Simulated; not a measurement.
## Computed properties of CdIn2Te4

CdIn2Te4:
```xyz
7
Lattice="-3.1807 3.1807 6.2906 3.1807 -3.1807 6.2906 3.1807 3.1807 -6.2906" Properties=species:S:1:pos:R:3 pbc="T T T"
Cd     0.0000     0.0000     0.0000
In     0.0000     0.0000     6.2906
In     3.1807     0.0000     3.1453
Te     1.7039    -1.4457     8.0032
Te     1.7349     1.4768    -1.7126
Te     1.4768     4.6264     1.7126
Te     1.4457     1.7039     4.5780
```

Space group I-4 (No. 82); conventional cell a = b = 6.361 Å, c = 12.581 Å, α = β = γ = 90.00°.

Method: DFT-r²SCAN with PAW potentials. Geometry: relaxed at this level of theory. Other levels are named where they apply.

### Cell and energy

```json
{
 "volume_per_atom": "36.37 Å³",
 "density": "5.56 g/cm³",
 "Formation energy from the elements (no fitted shifts)": "-0.51 eV/atom"
}
```

### Electronic structure

```json
{
 "band_gap": "1.35 eV (direct)",
 "valence_band_maximum": "at Γ",
 "conduction_band_minimum": "at Γ",
 "electron_effective_mass": "0.12, 0.12, 0.16 mₑ (principal values)",
 "Hole effective mass, band 1 of 2 at the edge": "0.59 along x, 0.55 along z (mₑ)",
 "Hole effective mass, band 2 of 2 at the edge": "0.12 along x, 0.55 along z (mₑ)",
 "HSE06 gap on the r²SCAN cell": "1.66 eV",
 "Gap with spin–orbit coupling": "1.08 eV"
}
```

### Mechanics

```json
{
  "Bulk modulus (Birch–Murnaghan fit)": "25.4 GPa",
  "Pressure derivative B′": "5.3"
}
```

### Charges

```json
{
 "bader_charges": "Cd +0.59, In +0.82, Te -0.56 e"
}
```

Measured values beside these (the calculation is for a static lattice, so differences also hold thermal and zero-point effects unless the basis says static lattice):

| quantity | measured | r²SCAN | basis and source |
|---|---|---|---|
| gap (eV) | 1.26 | 1.35 (1.08 with spin–orbit coupling); HSE06 1.66 | temperature not stated; as given in Sangtae Kim, Miso Lee, Changho Hong et al., Scientific Data (2020), doi:10.1038/s41597-020-00723-8 |

The first step of the workflow began from a Materials Project structure, measured or hypothetical; the Crystallography Open Database files this formula in space group No. 82, but the cells were not matched. Whether it is the stable phase at ambient conditions was not checked. The r²SCAN relaxation kept the symmetry of its start; whether a distortion lowers the energy is not shown. The references are the lowest solids computed at this level, not always the standard phases. Scalar-relativistic: spin–orbit coupling is off unless named, which matters more the heavier the elements.

Potentials: the later of the program's two PAW sets.
